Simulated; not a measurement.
**CHBSi (singlet): correlated methods under varied settings at a displaced geometry (v2)**

What do other methods and options give for CHBSi (singlet) at this geometry, and how long do they take?

Program: an electronic-structure code, Gaussian basis. Level of theory: the settings change from run to run. These are calculated values, not measurements.

9 further runs of the same task are left out: 3 that didn't finish, 6 set aside as unsound or not needed.

## (1) What is computed

The geometry is a PBE0/def2-TZVP stationary point (not a proven minimum) with its atoms shifted at random (size 0.100 Å).

4 atoms, charge 0, spin multiplicity 1.

Atoms are counted from 1 here; the program's logs count them from 0.

Bond lengths: B1–C3 1.350 Å, B1–H4 1.245 Å, Si2–C3 1.664 Å. Angles: C3–B1–H4 175.9°, B1–C3–Si2 108.7°.

## (2) BCCD on UHF/cc-pVDZ

in.yaml reads:

```yaml
crystal:
  periodic: [false, false, false]
  atoms:
    - {symbol: B, position_ang: [0.109713, -0.238989, 1.538098]}
    - {symbol: Si, position_ang: [-0.055161, -0.152651, -0.909914]}
    - {symbol: C, position_ang: [0.021459, 0.663397, 0.537748]}
    - {symbol: H, position_ang: [0.104567, -1.088228, 2.448839]}
basis:
  gaussian: {orbitals: cc-pVDZ}
magnetization: {spin_polarized: true, initial_magnetization: 0}
correlation: {method: bccd, electrons: valence}
output: {forces: true}
```

Launch:

```console
dft run in.yaml --threads 1 --pin off --events-out ev --progress --plain --max-ram 2393MiB
```

The program printed, cut to the lines that bear on the results:

```text
Functional definition: HF
  name "HF"
  cite "Fock, Z. Phys. 61, 126 (1930) doi:10.1007/BF01340294"
  parent pbe
[...]
493 factors; integrals over basis functions are off by at most 8.4e-4 eV
[...]
mean field -9577.33602675 eV, -351.9606072314 hartree, gradient 9.3e-6 eV, S^2 0.000000; 8 other end points of the search recorded, 0 dependent functions left out
determinant -9577.33602675 eV, -351.9606072314 hartree, with singles and doubles -9585.59152396 eV, -352.2639911582 hartree
determinant -9574.40494359 eV, -351.8528919122 hartree, with singles and doubles -9581.81595168 eV, -352.1252414361 hartree
determinant -9573.93346736 eV, -351.8355654803 hartree, with singles and doubles -9581.21723316 eV, -352.1032389362 hartree
7 core orbitals not correlated: weight in the atoms' cores, before any rotation towards them, 1.000 or more for the frozen orbitals, at most 0.000 for the correlated occupied ones
reference -9577.33602675 eV, -351.9606072314 hartree; 6, 6 occupied and 38, 38 virtual orbitals, 493 factors
second order -7.62550283 eV of doubles, -0.00000000 eV of singles
cycle   1  -8.23019036 eV  change    2.5e-2 eV  update   9.5e-3
[...]
cycle  12  -8.23496787 eV  change    1.8e-7 eV  update   2.2e-7
[...]
Total energy: -9585.57099462 eV, -352.2632367189 hartree
Atom 0 at     0.109713    -0.238989     1.538098 Å, force    -0.103202    -2.361739     2.358742 eV/Å
Atom 1 at    -0.055161    -0.152651    -0.909914 Å, force    -0.072005    -0.806419    -1.411727 eV/Å
Atom 2 at     0.021459     0.663397     0.537748 Å, force     0.048988     2.236303    -0.055173 eV/Å
Atom 3 at     0.104567    -1.088228     2.448839 Å, force     0.126219     0.931854    -0.891842 eV/Å
Dipole moment:     0.002749    -0.265395    -0.076138 e Å
```

Wall time 7 s (1 thread of Arm Neoverse V2, shared host).

From the report: ⟨S²⟩ of the determinant 0.000 (pure singlet: 0.00); correlation -8.2350 eV; largest double amplitude 0.07.

## (3) NEVPT4(SD)(6,6)/STO-3G

Changes to in.yaml since step 2:

```diff
@@ -8,5 +8,3 @@
 basis:
-  gaussian: {orbitals: cc-pVDZ}
-magnetization: {spin_polarized: true, initial_magnetization: 0}
-correlation: {method: bccd, electrons: valence}
-output: {forces: true}
+  gaussian: {orbitals: STO-3G}
+correlation: {method: fic_nevpt4_sd, electrons: outside_noble_gas, active_space: {window: {electrons: 6, orbitals: 6}, states: [{multiplicity: 1, weights: [1, 0.5, 1]}, {multiplicity: 3, weights: [1]}], root: 1}}
```

Same command.

The program printed, cut to the lines that bear on the results:

```text
Functional definition: HF
  name "HF"
  cite "Fock, Z. Phys. 61, 126 (1930) doi:10.1007/BF01340294"
  parent pbe
[...]
351 factors; integrals over basis functions are off by at most 2.7e-8 eV
[...]
mean field -9463.97973427 eV, -347.7948403187 hartree, gradient 2.5e-6 eV, S^2 0.000000; 0 other end points of the search recorded, 0 dependent functions left out
reference -9463.97973427 eV, -347.7948403187 hartree; 13, 13 occupied and 7, 7 virtual orbitals, 351 factors
state -9465.72885644 eV, -347.8591193725 hartree
state -9462.00826728 eV, -347.7223902429 hartree
state -9460.49692622 eV, -347.6668494836 hartree
state -9465.72885644 eV, -347.8591193725 hartree; corrected -9469.18790202 eV, -347.9862369533 hartree
state -9462.00826728 eV, -347.7223902429 hartree; corrected -9464.79286547 eV, -347.8247223391 hartree
state -9460.49692622 eV, -347.6668494836 hartree; corrected -9463.96999621 eV, -347.7944824515 hartree
state -9462.45496501 eV, -347.7388060818 hartree
state -9462.45496501 eV, -347.7388060818 hartree; corrected -9465.29614816 eV, -347.8432176368 hartree
Total energy: -9464.79286547 eV, -347.8247223391 hartree
```

Wall time 2.2 s (1 thread of Arm Neoverse V2, shared host).

From the report: 400 determinants; active occupations (of the averaged states) 1.92, 1.74, 1.44, 0.63, 0.20, 0.08.

## (4) CCSD(T) on RHF/cc-pVDZ

in.yaml reads:

```yaml
crystal:
  periodic: [false, false, false]
  atoms:
    - {symbol: B, position_ang: [0.109713, -0.238989, 1.538098]}
    - {symbol: Si, position_ang: [-0.055161, -0.152651, -0.909914]}
    - {symbol: C, position_ang: [0.021459, 0.663397, 0.537748]}
    - {symbol: H, position_ang: [0.104567, -1.088228, 2.448839]}
basis:
  gaussian: {orbitals: cc-pVDZ}
magnetization: {spin_polarized: false}
correlation: {method: ccsd_t, electrons: all}
accuracy: high
scf: {omitted_lower_state_checks: [cluster_reference]}
output: {forces: true}
```

Launched as before.

The program printed, cut to the lines that bear on the results:

```text
Functional definition: HF
  name "HF"
  cite "Fock, Z. Phys. 61, 126 (1930) doi:10.1007/BF01340294"
  parent pbe
[...]
1094 factors; integrals over basis functions are off by at most 3.6e-9 eV
[...]
mean field -9577.33608015 eV, -351.9606091939 hartree, gradient 4.2e-8 eV, S^2 0.000000; 0 other end points of the search recorded, 0 dependent functions left out
reference -9577.33608015 eV, -351.9606091939 hartree; 13, 13 occupied and 38, 38 virtual orbitals, 1094 factors
second order -7.91598083 eV of doubles, -0.00000000 eV of singles
cycle   1  -8.12905940 eV  change   -2.1e-1 eV  update   9.4e-2
[...]
cycle  22  -8.52294103 eV  change  -6.0e-10 eV  update   1.9e-9
perturbative correction -0.47633657 eV, -0.0175050460 hartree
[...]
Total energy: -9586.33535774 eV, -352.2913265456 hartree
Atom 0 at     0.109713    -0.238989     1.538098 Å, force    -0.073575    -2.521284     2.591521 eV/Å
Atom 1 at    -0.055161    -0.152651    -0.909914 Å, force    -0.089851    -0.972712    -1.731876 eV/Å
Atom 2 at     0.021459     0.663397     0.537748 Å, force     0.042012     2.591206     0.017577 eV/Å
Atom 3 at     0.104567    -1.088228     2.448839 Å, force     0.121413     0.902790    -0.877222 eV/Å
Dipole moment:     0.002991    -0.243539    -0.064804 e Å
Checks for a lower state left out: cluster_reference
```

Run time: 16 s. Hardware: 1 thread of Arm Neoverse V2, shared host; peak memory 0.25 GiB.

From the report: correlation -8.9993 eV; T1 0.012; largest double amplitude 0.07.

## (5) CCSD on UHF/def2-SVP

in.yaml reads:

```yaml
crystal:
  periodic: [false, false, false]
  atoms:
    - {symbol: B, position_ang: [0.109713, -0.238989, 1.538098]}
    - {symbol: Si, position_ang: [-0.055161, -0.152651, -0.909914]}
    - {symbol: C, position_ang: [0.021459, 0.663397, 0.537748]}
    - {symbol: H, position_ang: [0.104567, -1.088228, 2.448839]}
basis:
  gaussian: {orbitals: def2-SVP, point_charges: [{charge: -0.50, position_ang: [4.258, -0.555, 0.553]}]}
magnetization: {spin_polarized: true, initial_magnetization: 0}
correlation: {method: ccsd, electrons: all}
output: {forces: true}
```

Same command.

The program printed, cut to the lines that bear on the results:

```text
Functional definition: HF
  name "HF"
  cite "Fock, Z. Phys. 61, 126 (1930) doi:10.1007/BF01340294"
  parent pbe
[...]
507 factors; integrals over basis functions are off by at most 1.0e-3 eV
[...]
mean field -9573.34788471 eV, -351.8140457149 hartree, gradient 3.2e-6 eV, S^2 0.000000; 9 other end points of the search recorded, 0 dependent functions left out
determinant -9573.34788471 eV, -351.8140457149 hartree, with singles and doubles -9581.93676382 eV, -352.1296812004 hartree
determinant -9570.36053939 eV, -351.7042627991 hartree, with singles and doubles -9578.02800737 eV, -351.9860370501 hartree
determinant -9570.00438661 eV, -351.6911744260 hartree, with singles and doubles -9577.60007252 eV, -351.9703107347 hartree
determinant -9570.00067675 eV, -351.6910380913 hartree, with singles and doubles -9577.60185209 eV, -351.9703761326 hartree
reference -9573.34788471 eV, -351.8140457149 hartree; 13, 13 occupied and 38, 38 virtual orbitals, 507 factors
second order -8.00510087 eV of doubles, -0.00000000 eV of singles
cycle   1  -8.58881618 eV  change    6.3e-5 eV  update   6.6e-4
[...]
cycle   9  -8.58892966 eV  change    1.6e-7 eV  update   2.4e-7
[...]
Total energy: -9581.93681437 eV, -352.1296830582 hartree
Atom 0 at     0.109713    -0.238989     1.538098 Å, force    -0.039287    -2.090449     1.946751 eV/Å
Atom 1 at    -0.055161    -0.152651    -0.909914 Å, force     0.053187    -0.586710    -0.800987 eV/Å
Atom 2 at     0.021459     0.663397     0.537748 Å, force    -0.101634     1.739141    -0.168113 eV/Å
Atom 3 at     0.104567    -1.088228     2.448839 Å, force     0.111381     0.965142    -0.964233 eV/Å
Dipole moment:     0.112281    -0.290870    -0.061299 e Å
```

Wall time 18 s (1 thread of Arm Neoverse V2, shared host); peak memory 0.26 GiB.

From the report: ⟨S²⟩ of the determinant 0.000 (pure singlet: 0.00); correlation -8.5889 eV; T1 0.013; largest double amplitude 0.08.

## (6) The runs in one table

Where basis and cores are those of an earlier RCCSDT(Q)/cc-pVDZ run (-9586.1223 eV), and the state is the same kind, the miss against it is given.

```csv
level,correlated,functions,energy (eV),from RCCSDT(Q) (meV),time
BCCD on UHF/cc-pVDZ,valence,51,-9585.5710,551.3,7 s
"NEVPT4(SD)(6,6)/STO-3G (excited root 1 of an average)",outside noble gas,20,-9464.7929,,2.2 s
CCSD(T) on RHF/cc-pVDZ,all,51,-9586.3354,,16 s
CCSD on UHF/def2-SVP (beside a point charge),all,51,-9581.9368,,18 s
```

## (7) Summary of results

| quantity | value |
| --- | --- |
| runs | 4 |
| quickest | NEVPT4(SD)(6,6)/STO-3G (excited root 1 of an average), 2.2 s |
| slowest | CCSD on UHF/def2-SVP (beside a point charge), 18 s |

Total energies in different bases, with other cores or another treatment of relativity can't be set against each other. CCSD on UHF/def2-SVP (beside a point charge) took 8 times as long as NEVPT4(SD)(6,6)/STO-3G (excited root 1 of an average); the jobs differ in more than the method.
